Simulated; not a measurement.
**SiNH2 (quartet): one geometry, many settings at distance Si1–N2 = 3.432 Å**

Aim: run SiNH2 (quartet) at one geometry under a spread of methods and options, and see what each costs and gives.

Program: an electronic-structure code, Gaussian basis. Level of theory: the settings change from run to run. These are calculated values, not measurements.

19 further runs of the same task are left out: 1 for a mislabelled method, 10 that didn't finish, 8 set aside as unsound or not needed.

### 1 What is computed

The geometry derives from a PBE0/def2-TZVP stationary point (not a proven minimum). One bond is set to the value named and the two fragments are kept rigid.

4 atoms, charge 0, spin multiplicity 4.

Atoms are counted from 1 here; the program's logs count them from 0.

Bond lengths: Si1–H3 1.470 Å, Si1–H4 1.470 Å. Angles: H3–Si1–H4 124.6°.

Geometry (Å):

```
atom   x (Å)    y (Å)    z (Å)
 Si1  0.0000   0.0000   1.0586
  N2  0.0000   0.0000  -2.3734
  H3  0.0000   1.3020   1.7419
  H4  0.0000  -1.3020   1.7419
```

### 2 BCCD(T) on UHF/cc-pVDZ

File in.yaml:

```yaml
crystal:
  periodic: [false, false, false]
  atoms:
    - {symbol: Si, position_ang: [0.000000, 0.000000, 1.058616]}
    - {symbol: N, position_ang: [0.000000, 0.000000, -2.373384]}
    - {symbol: H, position_ang: [0.000000, 1.301958, 1.741921]}
    - {symbol: H, position_ang: [0.000000, -1.301958, 1.741921]}
basis:
  gaussian: {orbitals: cc-pVDZ}
magnetization: {spin_polarized: true, initial_magnetization: 3}
correlation: {method: bccd_t, electrons: outside_noble_gas, diis_vectors: 2}
scf: {omitted_lower_state_checks: [cluster_reference]}
```

Started as:

```console
> dft run in.yaml --threads 1 --pin off --events-out ev --progress --plain --max-ram 2393MiB
```

What it wrote, cut to the lines that bear on the results:

```text
Functional definition: HF
  name "HF"
  cite "Fock, Z. Phys. 61, 126 (1930) doi:10.1007/BF01340294"
  parent pbe
[...]
409 factors; integrals over basis functions are off by at most 1.2e-3 eV
[...]
mean field -9371.50894992 eV, -344.3966016725 hartree, gradient 7.8e-7 eV, S^2 4.498015; 20 other end points of the search recorded, 0 dependent functions left out
6 core orbitals not correlated: weight in the atoms' cores, before any rotation towards them, 1.000 or more for the frozen orbitals, at most 0.000 for the correlated occupied ones
reference -9371.50894992 eV, -344.3966016725 hartree; 7, 4 occupied and 29, 32 virtual orbitals, 409 factors
second order -3.99340964 eV of doubles, -0.00000000 eV of singles
cycle   1  -4.80797099 eV  change   -8.1e-1 eV  update   6.3e-2
[...]
cycle  60  -5.13693240 eV  change    7.6e-7 eV  update   8.3e-6
perturbative correction -0.07879424 eV, -0.0028956351 hartree
Total energy: -9376.72467656 eV, -344.5882760912 hartree
Checks for a lower state left out: cluster_reference
```

It took 2.5 s on 1 thread of Intel Xeon 6975P-C, shared host.

From the report: ⟨S²⟩ of the determinant 4.498 (pure quartet: 3.75); correlation -5.2157 eV; largest double amplitude 0.08. The determinant is far from a pure spin state, so its energy mixes those of several spin states (harmless only where they are near-degenerate, as at dissociation).

### 3 CCSD/6-31G*

in.yaml: that of step 2 with these lines changed.

```diff
@@ -8,5 +8,6 @@
 basis:
-  gaussian: {orbitals: cc-pVDZ}
+  gaussian: {orbitals: "6-31G*"}
 magnetization: {spin_polarized: true, initial_magnetization: 3}
-correlation: {method: bccd_t, electrons: outside_noble_gas, diis_vectors: 2}
-scf: {omitted_lower_state_checks: [cluster_reference]}
+hamiltonian: {xc: {name: PBE0}, pseudopotentials: {relativity: scalar}}
+correlation: {method: ccsd, electrons: outside_noble_gas}
+output: {forces: true}
```

Launched as before.

What it wrote, cut to the lines that bear on the results:

```text
Functional definition: PBE0
  name "PBE0"
  cite "Adamo & Barone, J. Chem. Phys. 110, 6158 (1999) doi:10.1063/1.478522"
  cite "Perdew, Burke & Ernzerhof, Phys. Rev. Lett. 77, 3865 (1996) doi:10.1103/PhysRevLett.77.3865"
  parent pbe
[...]
366 factors; integrals over basis functions are off by at most 8.3e-4 eV
[...]
mean field -9402.55334752 eV, -345.5374622419 hartree, gradient 2.3e-6 eV, S^2 4.332603; 10 other end points of the search recorded, 0 dependent functions left out
6 core orbitals not correlated: weight in the atoms' cores, before any rotation towards them, 1.000 or more for the frozen orbitals, at most 0.000 for the correlated occupied ones
reference -9386.08455995 eV, -344.9322454614 hartree; 7, 4 occupied and 25, 28 virtual orbitals, 366 factors
second order -3.71507394 eV of doubles, -0.13519438 eV of singles
cycle   1  -4.51657207 eV  change   -6.7e-1 eV  update   5.5e-2
[...]
cycle  31  -4.77210605 eV  change    2.2e-7 eV  update   4.5e-7
WARN: the results are in doubt because among natural orbitals full CI differs from the method by -0.121 eV
[...]
WARN: the results are in doubt because the forces break the atoms' symmetry
Total energy: -9390.85666599 eV, -345.1076171240 hartree
Relativity: scalar
Atom 0 at     0.000000     0.000000     1.058616 Å, force     0.153641    -0.000000    -2.874046 eV/Å
Atom 1 at     0.000000     0.000000    -2.373384 Å, force    -0.025511     0.000000    -0.143396 eV/Å
Atom 2 at     0.000000     1.301958     1.741921 Å, force    -0.064065     0.186798     1.508721 eV/Å
Atom 3 at     0.000000    -1.301958     1.741921 Å, force    -0.064065    -0.186798     1.508721 eV/Å
Dipole moment:    -0.009261    -0.000000     0.266213 e Å
In doubt: the forces break the atoms' symmetry
In doubt: among natural orbitals full CI differs from the method by -0.121 eV
```

Wall time 4.6 s (1 thread of Intel Xeon 6975P-C, shared host).

From the report: ⟨S²⟩ of the determinant 4.333 (pure quartet: 3.75); correlation -4.7721 eV; T1 0.030; largest double amplitude 0.04. The determinant is far from a pure spin state, so its energy mixes those of several spin states (harmless only where they are near-degenerate, as at dissociation). The orbitals are Kohn-Sham ones, so correlation energy and T1 don't compare with those on Hartree-Fock orbitals. Mind the lines of doubt at the end of the log.

### 4 NEVPT2(3,10)/cc-pVDZ

File in.yaml:

```yaml
crystal:
  periodic: [false, false, false]
  atoms:
    - {symbol: Si, position_ang: [0.000000, 0.000000, 1.058616]}
    - {symbol: N, position_ang: [0.000000, 0.000000, -2.373384]}
    - {symbol: H, position_ang: [0.000000, 1.301958, 1.741921]}
    - {symbol: H, position_ang: [0.000000, -1.301958, 1.741921]}
basis:
  gaussian: {orbitals: cc-pVDZ}
magnetization: {spin_polarized: false, initial_magnetization: 3}
correlation: {method: sc_nevpt2, electrons: valence, active_space: {window: {electrons: 3, orbitals: 10}}}
scf: {lower_state_search: off}
output: {forces: true}
```

Launched as before.

What it wrote, cut to the lines that bear on the results:

```text
Functional definition: HF
  name "HF"
  cite "Fock, Z. Phys. 61, 126 (1930) doi:10.1007/BF01340294"
  parent pbe
[...]
409 factors; integrals over basis functions are off by at most 1.2e-3 eV
[...]
mean field -9370.97399413 eV, -344.3769424099 hartree, gradient 1.9e-6 eV, S^2 3.750000; 0 other end points of the search recorded, 0 dependent functions left out
reference -9370.97399413 eV, -344.3769424099 hartree; 13, 10 occupied and 29, 32 virtual orbitals, 409 factors
state -9371.45792643 eV, -344.3947265940 hartree
state -9371.45792643 eV, -344.3947265940 hartree; corrected -9375.46013880 eV, -344.5418051856 hartree
[...]
Total energy: -9375.46013880 eV, -344.5418051856 hartree
Atom 0 at     0.000000     0.000000     1.058616 Å, force     0.000000    -0.000000    -3.371449 eV/Å
Atom 1 at     0.000000     0.000000    -2.373384 Å, force    -0.000000     0.000000    -0.240072 eV/Å
Atom 2 at     0.000000     1.301958     1.741921 Å, force    -0.000000     0.076994     1.805761 eV/Å
Atom 3 at     0.000000    -1.301958     1.741921 Å, force    -0.000000    -0.076994     1.805761 eV/Å
Dipole moment:    -0.000000    -0.000000     0.280241 e Å
Checks for a lower state left out: stability, starts, cluster_reference, orbital_swaps, neighbouring_geometries, increment
```

Run time: 3.5 s. Hardware: 1 thread of Intel Xeon 6975P-C, shared host.

From the report: 36 determinants; active occupations 1.00, 1.00, 1.00, 0.00, 0.00, 0.00, 0.00, 0.00, 0.00, 0.00.

### 5 CASSCF(3,9)/cc-pVDZ

File in.yaml:

```yaml
crystal:
  periodic: [false, false, false]
  atoms:
    - {symbol: Si, position_ang: [0.000000, 0.000000, 1.058616]}
    - {symbol: N, position_ang: [0.000000, 0.000000, -2.373384]}
    - {symbol: H, position_ang: [0.000000, 1.301958, 1.741921]}
    - {symbol: H, position_ang: [0.000000, -1.301958, 1.741921]}
basis:
  gaussian: {orbitals: cc-pVDZ, fitting: {mean_field: def2-universal-jkfit}}
magnetization: {spin_polarized: false, initial_magnetization: 3}
correlation: {active_space: {window: {electrons: 3, orbitals: 9}, states: [{multiplicity: 4, weights: [1, 1]}]}}
```

The command is unchanged.

What it wrote:

```text
Functional definition: HF
  name "HF"
  cite "Fock, Z. Phys. 61, 126 (1930) doi:10.1007/BF01340294"
  parent pbe
  exchange = exact_x
  correlation = 0
241 factors; integrals over basis functions are off by at most 3.6e-1 eV
mean field evaluation 1: about -9365.5483 eV, gradient 1.7e1 eV
mean field evaluation 2: about -9324.8944 eV, gradient 5.3e1 eV
mean field evaluation 4: about -9366.2265 eV, gradient 1.6e1 eV
mean field evaluation 8: about -9370.2625 eV, gradient 6.7e0 eV
mean field evaluation 16: about -9363.3135 eV, gradient 4.1e0 eV
mean field -9370.97343879 eV, -344.3769220014 hartree, gradient 1.4e-6 eV, S^2 3.750000; 1 other end points of the search recorded, 0 dependent functions left out
reference -9370.97343879 eV, -344.3769220014 hartree; 13, 10 occupied and 29, 32 virtual orbitals, 241 factors
state -9369.23320150 eV, -344.3129694607 hartree
state -9366.63471321 eV, -344.2174767773 hartree
Total energy: -9367.93395735 eV, -344.2652231190 hartree
```

It took 1.1 s on 1 thread of Intel Xeon 6975P-C, shared host.

From the report: 84 determinants; active occupations (of the averaged states) 1.00, 1.00, 0.50, 0.50, 0.00, 0.00, 0.00, 0.00, 0.00.

### 6 BCCD(T) on ROHF/cc-pVDZ

File in.yaml:

```yaml
crystal:
  periodic: [false, false, false]
  atoms:
    - {symbol: Si, position_ang: [0.000000, 0.000000, 1.058616]}
    - {symbol: N, position_ang: [0.000000, 0.000000, -2.373384]}
    - {symbol: H, position_ang: [0.000000, 1.301958, 1.741921]}
    - {symbol: H, position_ang: [0.000000, -1.301958, 1.741921]}
basis:
  gaussian: {orbitals: cc-pVDZ, point_charges: [{charge: -0.50, position_ang: [4.710, 0.688, 0.906]}]}
magnetization: {spin_polarized: false, initial_magnetization: 3}
correlation: {method: bccd_t, electrons: valence}
scf: {lower_state_search: off}
```

Launched as before.

What it wrote, cut to the lines that bear on the results:

```text
Functional definition: HF
  name "HF"
  cite "Fock, Z. Phys. 61, 126 (1930) doi:10.1007/BF01340294"
  parent pbe
[...]
409 factors; integrals over basis functions are off by at most 1.2e-3 eV
[...]
mean field -9371.05933745 eV, -344.3800787193 hartree, gradient 4.2e-6 eV, S^2 3.750000; 0 other end points of the search recorded, 0 dependent functions left out
6 core orbitals not correlated: weight in the atoms' cores, before any rotation towards them, 1.000 or more for the frozen orbitals, at most 0.000 for the correlated occupied ones
reference -9371.05933745 eV, -344.3800787193 hartree; 7, 4 occupied and 29, 32 virtual orbitals, 409 factors
second order -4.37288250 eV of doubles, -0.05022152 eV of singles
cycle   1  -5.31770248 eV  change   -8.9e-1 eV  update   7.1e-2
[...]
cycle  19  -5.65558263 eV  change   -6.8e-6 eV  update   3.5e-6
perturbative correction -0.08620516 eV, -0.0031679811 hartree
Total energy: -9376.80112524 eV, -344.5910855287 hartree
Checks for a lower state left out: stability, starts, cluster_reference, orbital_swaps, neighbouring_geometries, increment
```

Run time: 1.7 s. Hardware: 1 thread of Intel Xeon 6975P-C, shared host.

From the report: correlation -5.7418 eV; largest double amplitude 0.13.

### 7 HF/def2-SVP

in.yaml: that of step 6 with these lines changed.

```diff
@@ -8,5 +8,5 @@
 basis:
-  gaussian: {orbitals: cc-pVDZ, point_charges: [{charge: -0.50, position_ang: [4.710, 0.688, 0.906]}]}
+  gaussian: {orbitals: def2-SVP}
 magnetization: {spin_polarized: false, initial_magnetization: 3}
-correlation: {method: bccd_t, electrons: valence}
-scf: {lower_state_search: off}
+hamiltonian: {xc: hf}
+output: {orbitals: {seedname: orbitals}}
```

The command is unchanged.

What it wrote:

```text
Functional definition: HF
  name "HF"
  cite "Fock, Z. Phys. 61, 126 (1930) doi:10.1007/BF01340294"
  parent pbe
  exchange = exact_x
  correlation = 0
416 factors; integrals over basis functions are off by at most 8.3e-4 eV
mean field evaluation 1: about -9361.2445 eV, gradient 1.7e1 eV
mean field evaluation 2: about -9361.2512 eV, gradient 1.7e1 eV
mean field evaluation 4: about -9361.4657 eV, gradient 1.8e1 eV
mean field evaluation 8: about -9364.0219 eV, gradient 9.1e0 eV
mean field evaluation 16: about -9366.9325 eV, gradient 9.7e-2 eV
mean field evaluation 32: about -9366.8320 eV, gradient 2.3e0 eV
mean field evaluation 64: about -9363.6803 eV, gradient 5.0e-1 eV
mean field -9366.93260123 eV, -344.2284239604 hartree, gradient 8.9e-5 eV, S^2 3.750000; 1 other end points of the search recorded, 0 dependent functions left out
reference -9366.93260123 eV, -344.2284239604 hartree; 13, 10 occupied and 29, 32 virtual orbitals, 416 factors
Total energy: -9366.93260123 eV, -344.2284239604 hartree
```

Wall time 0.27 s (1 thread of Intel Xeon 6975P-C, shared host).

### 8 CASCI(7,6)/6-31G

in.yaml: that of step 7 with these lines changed.

```diff
@@ -8,5 +8,6 @@
 basis:
-  gaussian: {orbitals: def2-SVP}
+  gaussian: {orbitals: 6-31G}
 magnetization: {spin_polarized: false, initial_magnetization: 3}
-hamiltonian: {xc: hf}
-output: {orbitals: {seedname: orbitals}}
+correlation: {active_space: {window: {electrons: 7, orbitals: 6}, fixed_orbitals: true, states: [{multiplicity: 4, weights: [1, 1]}]}}
+accuracy: high
+output: {forces: true}
```

Launched as before.

What it wrote, cut to the lines that bear on the results:

```text
Functional definition: HF
  name "HF"
  cite "Fock, Z. Phys. 61, 126 (1930) doi:10.1007/BF01340294"
  parent pbe
[...]
568 factors; integrals over basis functions are off by at most 3.8e-9 eV
[...]
mean field -9369.46699226 eV, -344.3215611127 hartree, gradient 8.0e-9 eV, S^2 3.750000; 1 other end points of the search recorded, 0 dependent functions left out
reference -9369.46699226 eV, -344.3215611127 hartree; 13, 10 occupied and 13, 16 virtual orbitals, 568 factors
state -9369.67700098 eV, -344.3292787908 hartree
state -9369.60620732 eV, -344.3266771719 hartree
[...]
Total energy: -9369.64160415 eV, -344.3279779813 hartree
Atom 0 at     0.000000     0.000000     1.058616 Å, force     0.000000    -0.000000    -1.982422 eV/Å
Atom 1 at     0.000000     0.000000    -2.373384 Å, force    -0.000000    -0.000000    -0.177541 eV/Å
Atom 2 at     0.000000     1.301958     1.741921 Å, force    -0.000000     0.193003     1.079982 eV/Å
Atom 3 at     0.000000    -1.301958     1.741921 Å, force    -0.000000    -0.193003     1.079982 eV/Å
Dipole moment:     0.000000    -0.000000     0.216007 e Å
```

Wall time 0.42 s (1 thread of Intel Xeon 6975P-C, shared host).

From the report: 22 determinants; active occupations (of the averaged states) 2.00, 1.49, 1.00, 1.00, 0.98, 0.53.

### 9 MRCISD+Q(7,6)/STO-3G

File in.yaml:

```yaml
crystal:
  periodic: [false, false, false]
  atoms:
    - {symbol: Si, position_ang: [0.000000, 0.000000, 1.058616]}
    - {symbol: N, position_ang: [0.000000, 0.000000, -2.373384]}
    - {symbol: H, position_ang: [0.000000, 1.301958, 1.741921]}
    - {symbol: H, position_ang: [0.000000, -1.301958, 1.741921]}
basis:
  gaussian: {orbitals: STO-3G}
magnetization: {spin_polarized: false, initial_magnetization: 3}
hamiltonian: {pseudopotentials: {relativity: scalar}}
correlation: {method: fic_mrcisd_q, electrons: outside_noble_gas, active_space: {window: {electrons: 7, orbitals: 6}}}
```

The command is unchanged.

What it wrote, cut to the lines that bear on the results:

```text
Functional definition: HF
  name "HF"
  cite "Fock, Z. Phys. 61, 126 (1930) doi:10.1007/BF01340294"
  parent pbe
[...]
176 factors; integrals over basis functions are off by at most 1.4e-5 eV
[...]
mean field -9274.41146218 eV, -340.8283348132 hartree, gradient 2.2e-6 eV, S^2 3.750000; 0 other end points of the search recorded, 0 dependent functions left out
reference -9274.41146218 eV, -340.8283348132 hartree; 13, 10 occupied and 3, 6 virtual orbitals, 176 factors
state -9274.92435659 eV, -340.8471833353 hartree
contracted CI cycle   1: correlation 0.00000000 eV, 0.0000000000 hartree, residual 5.07e0 eV
contracted CI cycle   2: correlation -0.81740531 eV, -0.0300390909 hartree, residual 1.37e0 eV
contracted CI cycle   3: correlation -0.90405945 eV, -0.0332235719 hartree, residual 6.50e-1 eV
contracted CI cycle   4: correlation -0.92438986 eV, -0.0339707008 hartree, residual 3.23e-1 eV
[...]
state -9274.80899980 eV, -340.8429440514 hartree
contracted CI cycle   1: correlation 0.00000000 eV, 0.0000000000 hartree, residual 6.00e0 eV
contracted CI cycle   2: correlation -1.02628132 eV, -0.0377151429 hartree, residual 9.20e-1 eV
contracted CI cycle   3: correlation -1.05314098 eV, -0.0387022173 hartree, residual 2.58e-1 eV
contracted CI cycle   4: correlation -1.05539839 eV, -0.0387851756 hartree, residual 7.27e-2 eV
contracted CI cycle   5: correlation -1.05556138 eV, -0.0387911651 hartree, residual 1.96e-2 eV
contracted CI cycle   6: correlation -1.05557219 eV, -0.0387915624 hartree, residual 5.40e-3 eV
contracted CI cycle   7: correlation -1.05557298 eV, -0.0387915916 hartree, residual 9.90e-4 eV
state -9274.80899980 eV, -340.8429440514 hartree; corrected -9275.89928263 eV, -340.8830112062 hartree
state -9274.92435659 eV, -340.8471833353 hartree; corrected -9275.90065250 eV, -340.8830615482 hartree
Total energy: -9275.90065250 eV, -340.8830615482 hartree
Relativity: scalar
```

It took 0.96 s on 1 thread of Intel Xeon 6975P-C, shared host.

From the report: 55 determinants; active occupations 2.00, 1.97, 1.00, 1.00, 1.00, 0.03.

### 10 BCCD on UHF/cc-pVDZ

File in.yaml:

```yaml
crystal:
  periodic: [false, false, false]
  atoms:
    - {symbol: Si, position_ang: [0.000000, 0.000000, 1.058616]}
    - {symbol: N, position_ang: [0.000000, 0.000000, -2.373384]}
    - {symbol: H, position_ang: [0.000000, 1.301958, 1.741921]}
    - {symbol: H, position_ang: [0.000000, -1.301958, 1.741921]}
basis:
  gaussian: {orbitals: cc-pVDZ}
magnetization: {spin_polarized: true, initial_magnetization: 3}
correlation: {method: bccd, electrons: all, diis_vectors: 1}
```

Same command.

What it wrote, cut to the lines that bear on the results:

```text
Functional definition: HF
  name "HF"
  cite "Fock, Z. Phys. 61, 126 (1930) doi:10.1007/BF01340294"
  parent pbe
[...]
409 factors; integrals over basis functions are off by at most 1.2e-3 eV
[...]
mean field -9371.50894992 eV, -344.3966016725 hartree, gradient 7.8e-7 eV, S^2 4.498015; 23 other end points of the search recorded, 0 dependent functions left out
determinant -9371.50894992 eV, -344.3966016725 hartree, with singles and doubles -9376.82788586 eV, -344.5920689631 hartree
determinant -9370.89868065 eV, -344.3741746907 hartree, with singles and doubles -9376.40672080 eV, -344.5765914326 hartree
determinant -9370.79307276 eV, -344.3702936724 hartree, with singles and doubles -9376.30732829 eV, -344.5729388254 hartree
determinant -9370.02750657 eV, -344.3421596338 hartree, with singles and doubles -9375.72348324 eV, -344.5514829155 hartree
determinant -9369.89221262 eV, -344.3371876726 hartree, with singles and doubles -9375.65126003 eV, -344.5488287615 hartree
determinant -9369.88392839 eV, -344.3368832329 hartree, with singles and doubles -9375.66502051 eV, -344.5493344499 hartree
determinant -9371.50894992 eV, -344.3966016725 hartree, with singles and doubles -9376.84803746 eV, -344.5928095207 hartree
determinant -9370.89868065 eV, -344.3741746907 hartree, with singles and doubles -9376.42477705 eV, -344.5772549877 hartree
determinant -9370.79307276 eV, -344.3702936724 hartree, with singles and doubles -9376.32982353 eV, -344.5737655101 hartree
reference -9371.50894992 eV, -344.3966016725 hartree; 13, 10 occupied and 29, 32 virtual orbitals, 409 factors
second order -4.20620170 eV of doubles, -0.00000000 eV of singles
cycle   1  -5.35982395 eV  change   -2.1e-2 eV  update   1.8e-2
[...]
cycle  34  -5.33833562 eV  change   -4.8e-6 eV  update   1.9e-5
Total energy: -9376.84728554 eV, -344.5927818881 hartree
```

Wall time 18 s (1 thread of Intel Xeon 6975P-C, shared host).

From the report: ⟨S²⟩ of the determinant 4.498 (pure quartet: 3.75); correlation -5.3383 eV; largest double amplitude 0.08. The determinant is far from a pure spin state, so its energy mixes those of several spin states (harmless only where they are near-degenerate, as at dissociation).

### 11 The runs in one table

Where basis and cores are those of an earlier UCCSDT(Q)/cc-pVDZ run (-9376.7594 eV), and the state is the same kind, the miss against it is given. † marks a result that the program doubts.

```
                                           level         correlated  functions  energy (eV)  from UCCSDT(Q) (meV)    time
                          BCCD(T) on UHF/cc-pVDZ  outside noble gas         42   -9376.7247                  34.7   2.5 s
CCSD/6-31G* (on PBE0 orbitals, relativity set) †  outside noble gas         38   -9390.8567                         4.6 s
                            NEVPT2(3,10)/cc-pVDZ            valence         42   -9375.4601                         3.5 s
    CASSCF(3,9)/cc-pVDZ (mean of several states)                            42   -9367.9340                         1.1 s
 BCCD(T) on ROHF/cc-pVDZ (beside a point charge)            valence         42   -9376.8011                         1.7 s
                                     HF/def2-SVP                            42   -9366.9326                        0.27 s
       CASCI(7,6)/6-31G (mean of several states)                            26   -9369.6416                        0.42 s
           MRCISD+Q(7,6)/STO-3G (relativity set)  outside noble gas         16   -9275.9007                        0.96 s
                             BCCD on UHF/cc-pVDZ                all         42   -9376.8473                          18 s
```

### 12 Summary of results

| quantity | value |
| --- | --- |
| runs | 9 |
| quickest | HF/def2-SVP, 0.27 s |
| slowest | BCCD on UHF/cc-pVDZ, 18 s |

**Reading.** Total energies in different bases, with other cores or another treatment of relativity can't be set against each other. BCCD on UHF/cc-pVDZ took 65 times as long as HF/def2-SVP; the jobs differ in more than the method.
